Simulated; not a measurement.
Results of BLYP (PAW) for chalcopyrite CdGeAs2.

Run with plane-wave cutoff 520 eV, 8×8×8 k mesh, Fermi–Dirac smearing 0.01 eV, scalar-relativistic PAW data made under PBE.

Properties against volume:

Shape and atoms are relaxed at each volume.

```tsv
V (Å³/atom)	P (GPa)	direct gap at Γ (eV)	smallest gap on the k mesh (eV)	c (Å)
26.896	1.95	0.197	0.113	11.602
27.456	0.92	0.190	0.108	11.691
28.017	0.01	0.183	0.103	11.778
28.577	-0.80	0.176	0.099	11.864
29.137	-1.52	0.170	0.095	11.947
```

The fundamental gap (0.08 eV at the equilibrium volume, with added k points) is indirect, from a valence-band top off Γ to Γ. That top off Γ and the weak change of the Γ gap with volume point to inverted bands: BLYP seems to put the s-like conduction state below the top p-like states, so the gap at Γ is then a crystal-field splitting of p-like states, not the ordinary p–s gap that is measured.

Measured, for comparison: band gap 0.57 eV (temperature not stated, not corrected to a static lattice, direct; as tabulated in Rashkeev et al. (1999), arXiv:cond-mat/9809378).

Note: the cell is over a tenth larger than the published one: BLYP overestimates the volume of this crystal.

Spin–orbit coupling is not included; it can close the smallest gap of 0.08 eV.
